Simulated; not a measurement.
## Lattice constant a of rock-salt oxides and chalcogenides of divalent metals: measurement against LDA

Computed values from the program (plane waves, PAW); cells keep the symmetry of their structure type. The program is a plane-wave DFT code; potentials: the later of its two PAW sets. Static lattice, each level relaxed to under 0.1 GPa.

Here x stands for LDA a and y for measured a.

| solid | LDA a (Å) | measured a (Å) | basis of the measured value |
|---|---|---|---|
| SrO | 5.064 | ? | 300 K, as measured |
| BaO | 5.434 | 5.540 | 300 K, as measured |
| CaS | 5.564 | 5.689 | room temperature, as measured |
| CaSe | 5.791 | 5.916 | room temperature, as measured |
| BaS | 6.272 | 6.389 | room temperature, as measured |
| SrTe | 6.526 | 6.659 | room temperature presumed (not given), as measured |
| BaTe | 6.866 | 7.007 | room temperature, as measured |

The 6 complete rows are fitted with a straight line, y against x. With u = x - 6.1, the rows have u = -0.6660, -0.5360, -0.3090, 0.1720, 0.4260, 0.7660. Means: u -0.024500, y 6.2000. About the means, the sum of products is 1.6474 and the sum of squares of u is 1.6205; the slope is their ratio. Least squares gives y = 6.2249 + 1.01658·u. Residuals (row less fit): -0.0079, 0.0090, 0.0052, -0.0108, 0.0010, 0.0034; standard error 0.0086 (degrees of freedom: 4). The slope is 1.02 with a standard error of 0.0068. Before the fit, LDA less measured has mean -0.1245, mean absolute 0.1245 and median absolute 0.1250 Å over these 6 rows.

Problem. Estimate the missing y (x = 5.064); what was measured?

Solution. u = -1.0360, so y = 6.2249 + 1.01658 × (-1.0360) = 5.1717 Å. The measured value is 5.160 Å, 0.0117 Å below the prediction (0.6 % of the range of y in the table). The row lies outside the fitted rows, so this is an extrapolation. From the scatter of the fitted rows alone, a prediction at this place has a standard error of 0.0116 Å, so the miss is 1.0 times that.

Plain LDA misses this row by -0.096 Å. These measured values aren't marked as zero-point corrected, so thermal and zero-point effects can be part of a miss beside the level's own error; see the basis column. The rows are a random draw of 7 from the 7 solids that have both values on this basis (room or unstated temperature), of 11 computed in this series. Not drawn: V to Ni and open 4f shells, rows kept for tests, unfit runs, cells that left their space group, values derived or compiled from fits, values whose temperature is given only as extrapolated, encyclopaedia, home-page and unnamed sources, sources from 2025 on, soft halide and hydride lattices, cells with moments, not at rest, warned of a lower state, or off the usual phase with no note on it here. Measured values as quoted by these papers, many of them computational: SrO Juan A. Santana et al., The Journal of Chemical Physics (2016), arXiv:1608.06321; BaO Juan A. Santana et al., The Journal of Chemical Physics (2016), arXiv:1608.06321; CaS M J Lucero et al., Journal of Physics Condensed Matter (2012), arXiv:1111.4515; CaSe M J Lucero et al., Journal of Physics Condensed Matter (2012), arXiv:1111.4515; BaS M J Lucero et al., Journal of Physics Condensed Matter (2012), arXiv:1111.4515; SrTe S. C. Rakesh Roshan et al., ACS Applied Energy Materials (2021), arXiv:2110.13857; BaTe M J Lucero et al., Journal of Physics Condensed Matter (2012), arXiv:1111.4515.
